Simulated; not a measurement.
**Question.** W (bcc (W type), Im-3m) is relaxed with DFT-PBEsol with PAW potentials. What lattice parameters of the conventional cell result?

**Answer.** a = 3.154 Å.

Measured, for comparison: a (Å) 3.160 [static lattice; 0 K; as given in Daniel Mejia-Rodriguez, S. B. Trickey, Physical review. B. (2018), arXiv:1807.09216] against 3.154. The calculation is for a static lattice.

The PBEsol relaxation kept the symmetry of its start. The run is not spin-polarised. Spin–orbit coupling is left out wherever it is not named.

Potentials: the later of the program's two PAW sets.
